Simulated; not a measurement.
# Si2 (quintet): correlated methods under varied settings

Aim: run Si2 (quintet) at one geometry under a spread of methods and options, and see what each costs and gives.

Program: an electronic-structure code, Gaussian basis. Level of theory: the settings change from run to run. These are calculated values, not measurements.

12 further runs of the same task are left out: 6 that didn't finish, 6 set aside as unsound or not needed.

## Step 1: What is computed

The geometry is a PBE0/def2-TZVPD stationary point (not a proven minimum) of the parent state, kept for this charge and spin.

2 atoms, charge 0, spin multiplicity 5.

Atoms are counted from 1 here; the program's logs count them from 0.

Bond lengths: Si1–Si2 2.398 Å.

## Step 2: NEVPT4(SD)(4,5)/cc-pVDZ

Input file in.yaml:

```yaml
crystal:
  periodic: [false, false, false]
  atoms:
    - {symbol: Si, position_ang: [0.000000, 0.000000, 0.000000]}
    - {symbol: Si, position_ang: [0.000000, 0.000000, 2.397800]}
basis:
  gaussian: {orbitals: cc-pVDZ}
magnetization: {spin_polarized: false, initial_magnetization: 4}
hamiltonian: {pseudopotentials: {relativity: scalar}}
correlation: {method: fic_nevpt4_sd, electrons: outside_noble_gas, active_space: {window: {electrons: 4, orbitals: 5}, states: [{multiplicity: 5, weights: [1, 1]}], root: 0}}
accuracy: high
scf: {lower_state_search: off}
```

Started as:

```sh
dft run in.yaml --threads 1 --pin off --events-out ev --progress --plain --max-ram 2393MiB
```

Output:

```text
Functional definition: HF
  name "HF"
  cite "Fock, Z. Phys. 61, 126 (1930) doi:10.1007/BF01340294"
  parent pbe
  exchange = exact_x
  correlation = 0
these checks for a lower state are left out or cut short: stability, starts, cluster_reference, orbital_swaps, neighbouring_geometries, increment
697 factors; integrals over basis functions are off by at most 2.8e-9 eV
mean field evaluation 1: about -15749.8300 eV, gradient 4.7e0 eV
mean field evaluation 2: about -15749.9473 eV, gradient 5.0e0 eV
mean field evaluation 4: about -15750.3021 eV, gradient 5.7e-1 eV
mean field evaluation 8: about -15750.3115 eV, gradient 1.3e-1 eV
mean field evaluation 16: about -15750.3120 eV, gradient 8.6e-7 eV
mean field -15750.31197071 eV, -578.8132889786 hartree, gradient 4.5e-8 eV, S^2 6.000000; 0 other end points of the search recorded, 0 dependent functions left out
reference -15750.31197071 eV, -578.8132889786 hartree; 16, 12 occupied and 20, 24 virtual orbitals, 697 factors
state -15750.25399151 eV, -578.8111582825 hartree
state -15750.25399151 eV, -578.8111582824 hartree
state -15750.25399151 eV, -578.8111582825 hartree; corrected -15754.57717879 eV, -578.9700324847 hartree
state -15750.25399151 eV, -578.8111582824 hartree; corrected -15754.57717879 eV, -578.9700324846 hartree
Total energy: -15754.57717879 eV, -578.9700324847 hartree
Relativity: scalar
Checks for a lower state left out: stability, starts, cluster_reference, orbital_swaps, neighbouring_geometries, increment
```

Wall time 0.93 s (1 thread of Arm Neoverse V2, shared host).

From the report: 1 determinant; active occupations (of the averaged states) 1.00, 1.00, 1.00, 0.50, 0.50.

## Step 3: NEVPT4(SD)(6,8)/6-31G

Input file in.yaml:

```yaml
crystal:
  periodic: [false, false, false]
  atoms:
    - {symbol: Si, position_ang: [0.000000, 0.000000, 0.000000]}
    - {symbol: Si, position_ang: [0.000000, 0.000000, 2.397800]}
basis:
  gaussian: {orbitals: 6-31G}
magnetization: {spin_polarized: false, initial_magnetization: 4}
correlation: {method: fic_nevpt4_sd, electrons: valence, active_space: {window: {electrons: 6, orbitals: 8}}}
```

Same command.

Output:

```text
Functional definition: HF
  name "HF"
  cite "Fock, Z. Phys. 61, 126 (1930) doi:10.1007/BF01340294"
  parent pbe
  exchange = exact_x
  correlation = 0
280 factors; integrals over basis functions are off by at most 1.7e-4 eV
mean field evaluation 1: about -15718.8550 eV, gradient 4.9e0 eV
mean field evaluation 2: about -15718.8570 eV, gradient 4.9e0 eV
mean field evaluation 4: about -15719.2153 eV, gradient 3.6e-1 eV
mean field evaluation 8: about -15719.2172 eV, gradient 9.3e-5 eV
mean field evaluation 16: about -15719.2172 eV, gradient 2.2e-4 eV
mean field evaluation 32: about -15719.2169 eV, gradient 1.2e-1 eV
mean field -15719.21722868 eV, -577.6705782858 hartree, gradient 9.6e-7 eV, S^2 6.000000; 6 other end points of the search recorded, 0 dependent functions left out
reference -15719.21722868 eV, -577.6705782858 hartree; 16, 12 occupied and 10, 14 virtual orbitals, 280 factors
state -15720.21395451 eV, -577.7072072844 hartree
state -15720.21395451 eV, -577.7072072844 hartree; corrected -15721.22393957 eV, -577.7443235510 hartree
Total energy: -15721.22393957 eV, -577.7443235510 hartree
```

Wall time 2.5 s (1 thread of Arm Neoverse V2, shared host).

From the report: 116 determinants; active occupations 1.93, 1.01, 1.00, 1.00, 0.97, 0.05, 0.03, 0.00.

## Step 4: MRCISD+Q(4,8)/cc-pVDZ

Input file in.yaml:

```yaml
crystal:
  periodic: [false, false, false]
  atoms:
    - {symbol: Si, position_ang: [0.000000, 0.000000, 0.000000]}
    - {symbol: Si, position_ang: [0.000000, 0.000000, 2.397800]}
basis:
  gaussian: {orbitals: cc-pVDZ}
magnetization: {spin_polarized: false, initial_magnetization: 4}
correlation: {method: fic_mrcisd_q, electrons: valence, active_space: {window: {electrons: 4, orbitals: 8}}}
```

Same command.

Output:

```text
Functional definition: HF
  name "HF"
  cite "Fock, Z. Phys. 61, 126 (1930) doi:10.1007/BF01340294"
  parent pbe
  exchange = exact_x
  correlation = 0
370 factors; integrals over basis functions are off by at most 1.2e-3 eV
mean field evaluation 1: about -15720.2794 eV, gradient 4.7e0 eV
mean field evaluation 2: about -15720.3938 eV, gradient 5.0e0 eV
mean field evaluation 4: about -15720.7459 eV, gradient 5.6e-1 eV
mean field evaluation 8: about -15720.7580 eV, gradient 1.3e-1 eV
mean field evaluation 16: about -15720.7584 eV, gradient 2.7e-6 eV
mean field evaluation 32: about -15720.7199 eV, gradient 6.4e-1 eV
mean field -15720.75839643 eV, -577.7272151559 hartree, gradient 2.7e-6 eV, S^2 6.000000; 4 other end points of the search recorded, 0 dependent functions left out
reference -15720.75839643 eV, -577.7272151559 hartree; 16, 12 occupied and 20, 24 virtual orbitals, 370 factors
state -15721.11397999 eV, -577.7402826109 hartree
contracted CI cycle   1: correlation 0.00000000 eV, 0.0000000000 hartree, residual 1.10e1 eV
contracted CI cycle   2: correlation -3.40662941 eV, -0.1251913219 hartree, residual 2.22e0 eV
contracted CI cycle   3: correlation -3.55072021 eV, -0.1304865610 hartree, residual 7.15e-1 eV
contracted CI cycle   4: correlation -3.56672657 eV, -0.1310747837 hartree, residual 2.87e-1 eV
contracted CI cycle   5: correlation -3.56894040 eV, -0.1311561406 hartree, residual 8.65e-2 eV
contracted CI cycle   6: correlation -3.56914717 eV, -0.1311637392 hartree, residual 2.99e-2 eV
contracted CI cycle   7: correlation -3.56917490 eV, -0.1311647583 hartree, residual 1.09e-2 eV
contracted CI cycle   8: correlation -3.56917832 eV, -0.1311648841 hartree, residual 3.49e-3 eV
contracted CI cycle   9: correlation -3.56917865 eV, -0.1311648962 hartree, residual 9.86e-4 eV
contracted CI cycle  10: correlation -3.56917868 eV, -0.1311648971 hartree, residual 2.90e-4 eV
state -15721.11397999 eV, -577.7402826109 hartree; corrected -15725.12128266 eV, -577.8875482676 hartree
Total energy: -15725.12128266 eV, -577.8875482676 hartree
```

Wall time 2.1 s (1 thread of Arm Neoverse V2, shared host).

From the report: 10 determinants; active occupations 1.00, 0.99, 0.98, 0.98, 0.02, 0.02, 0.01, 0.00.

## Step 5: CCSD(T)/cc-pVDZ

Input file in.yaml:

```yaml
crystal:
  periodic: [false, false, false]
  atoms:
    - {symbol: Si, position_ang: [0.000000, 0.000000, 0.000000]}
    - {symbol: Si, position_ang: [0.000000, 0.000000, 2.397800]}
basis:
  gaussian: {orbitals: cc-pVDZ}
magnetization: {spin_polarized: true, initial_magnetization: 4}
hamiltonian: {xc: {name: B3LYP}}
correlation: {method: ccsd_t, electrons: all}
```

The command is unchanged.

Output:

```text
Functional definition: B3LYP
  name "B3LYP"
  cite "Stephens, Devlin, Chabalowski & Frisch, J. Phys. Chem. 98, 11623 (1994) doi:10.1021/j100096a001"
  cite "Becke, Phys. Rev. A 38, 3098 (1988) doi:10.1103/PhysRevA.38.3098"
  cite "Lee, Yang & Parr, Phys. Rev. B 37, 785 (1988) doi:10.1103/PhysRevB.37.785"
  cite "Vosko, Wilk & Nusair, Can. J. Phys. 58, 1200 (1980) doi:10.1139/p80-159"
  parameter a0 = 0.2
  parameter ax = 0.72
  parameter ac = 0.81
  exchange = (1 - a0 - ax)*slater_x + ax*b88_x + a0*exact_x
  correlation = (1 - ac)*vwn_rpa_c + ac*lyp_c
370 factors; integrals over basis functions are off by at most 1.2e-3 eV
mean field evaluation 1: about -15750.8240 eV, gradient 3.5e0 eV
mean field evaluation 2: about -15750.8632 eV, gradient 3.4e0 eV
mean field evaluation 4: about -15750.9955 eV, gradient 3.2e-1 eV
mean field evaluation 8: about -15750.9968 eV, gradient 1.3e-3 eV
mean field evaluation 16: about -15750.9264 eV, gradient 2.1e0 eV
mean field -15750.99677696 eV, -578.8384551443 hartree, gradient 1.2e-6 eV, S^2 6.001437; 2 other end points of the search recorded, 0 dependent functions left out
reference -15720.60200632 eV, -577.7214679255 hartree; 16, 12 occupied and 20, 24 virtual orbitals, 370 factors
second order -3.65860999 eV of doubles, -0.18799717 eV of singles
cycle   1  -4.31363061 eV  change   -4.7e-1 eV  update   6.9e-2
cycle   2  -4.49582381 eV  change   -1.8e-1 eV  update   2.4e-2
cycle   3  -4.51723060 eV  change   -2.1e-2 eV  update   7.6e-3
cycle   4  -4.51971729 eV  change   -2.5e-3 eV  update   2.8e-3
cycle   5  -4.52000135 eV  change   -2.8e-4 eV  update   9.0e-4
cycle   6  -4.51975529 eV  change    2.5e-4 eV  update   2.9e-4
cycle   7  -4.51984442 eV  change   -8.9e-5 eV  update   9.1e-5
cycle   8  -4.51982556 eV  change    1.9e-5 eV  update   2.7e-5
perturbative correction -0.18992148 eV, -0.0069794857 hartree
Total energy: -15725.31175336 eV, -577.8945479370 hartree
```

Wall time 2.1 s (1 thread of Arm Neoverse V2, shared host).

From the report: ⟨S²⟩ of the determinant 6.001 (pure quintet: 6.00); correlation -4.7097 eV; T1 0.007; largest double amplitude 0.11. The orbitals are Kohn-Sham ones, so correlation energy and T1 don't compare with those on Hartree-Fock orbitals.

## Step 6: CCSD on ROHF/aug-cc-pVDZ

Input file in.yaml:

```yaml
crystal:
  periodic: [false, false, false]
  atoms:
    - {symbol: Si, position_ang: [0.000000, 0.000000, 0.000000]}
    - {symbol: Si, position_ang: [0.000000, 0.000000, 2.397800]}
basis:
  gaussian: {orbitals: aug-cc-pVDZ}
magnetization: {spin_polarized: false, initial_magnetization: 4}
correlation: {method: ccsd, electrons: valence}
output: {forces: true}
```

The command is unchanged.

Output:

```text
Functional definition: HF
  name "HF"
  cite "Fock, Z. Phys. 61, 126 (1930) doi:10.1007/BF01340294"
  parent pbe
  exchange = exact_x
  correlation = 0
560 factors; integrals over basis functions are off by at most 7.4e-4 eV
mean field evaluation 1: about -15720.2746 eV, gradient 4.9e0 eV
mean field evaluation 2: about -15720.2748 eV, gradient 4.9e0 eV
mean field evaluation 4: about -15720.8133 eV, gradient 7.0e-1 eV
mean field evaluation 8: about -15720.8208 eV, gradient 6.4e-4 eV
mean field evaluation 16: about -15719.4636 eV, gradient 6.0e0 eV
mean field evaluation 32: about -15720.8139 eV, gradient 7.0e-1 eV
mean field evaluation 64: about -15717.8037 eV, gradient 3.1e0 eV
mean field evaluation 96: about -15718.3344 eV, gradient 8.6e-3 eV
mean field evaluation 128: about -15717.5564 eV, gradient 1.1e-1 eV
mean field -15720.82080649 eV, -577.7295086836 hartree, gradient 1.2e-6 eV, S^2 6.000000; 7 other end points of the search recorded, 0 dependent functions left out
mean field evaluation 160: about -15719.6788 eV, gradient 4.5e0 eV
determinant -15720.82080649 eV, -577.7295086836 hartree, with singles and doubles -15725.03256003 eV, -577.8842877711 hartree
determinant -15718.33438210 eV, -577.6381342725 hartree, with singles and doubles -15722.63287853 eV, -577.7961011026 hartree
determinant -15717.94228764 eV, -577.6237250667 hartree, with singles and doubles -15722.51436715 eV, -577.7917458899 hartree
determinant -15717.55684136 eV, -577.6095601774 hartree, with singles and doubles -15722.04541345 eV, -577.7745121591 hartree
10 core orbitals not correlated: weight in the atoms' cores, before any rotation towards them, 1.000 or more for the frozen orbitals, at most 0.000 for the correlated occupied ones
reference -15720.82080649 eV, -577.7295086836 hartree; 6, 2 occupied and 38, 42 virtual orbitals, 560 factors
second order -3.32024880 eV of doubles, -0.04924123 eV of singles
cycle   1  -4.19597485 eV  change   -6.7e-2 eV  update   1.3e-2
cycle   2  -4.19754834 eV  change   -1.6e-3 eV  update   3.7e-3
cycle   3  -4.19801537 eV  change   -4.7e-4 eV  update   1.1e-3
cycle   4  -4.19824564 eV  change   -2.3e-4 eV  update   3.3e-4
cycle   5  -4.19824727 eV  change   -1.6e-6 eV  update   1.0e-4
cycle   6  -4.19827671 eV  change   -2.9e-5 eV  update   3.7e-5
cycle   7  -4.19828145 eV  change   -4.7e-6 eV  update   1.4e-5
cycle   8  -4.19828221 eV  change   -7.6e-7 eV  update   4.4e-6
cycle   9  -4.19828215 eV  change    5.9e-8 eV  update   1.3e-6
cycle  10  -4.19828235 eV  change   -2.0e-7 eV  update   4.1e-7
the calculation of the forces begins
Total energy: -15725.01908885 eV, -577.8837927143 hartree
Atom 0 at     0.000000     0.000000     0.000000 Å, force     0.000000    -0.000000    -0.530973 eV/Å
Atom 1 at     0.000000     0.000000     2.397800 Å, force    -0.000000     0.000000     0.530973 eV/Å
Dipole moment:     0.000000     0.000000     0.000000 e Å
```

Wall time 4.6 s (1 thread of Arm Neoverse V2, shared host).

From the report: correlation -4.1983 eV; T1 0.020; largest double amplitude 0.09.

[end of part 1 of 2]
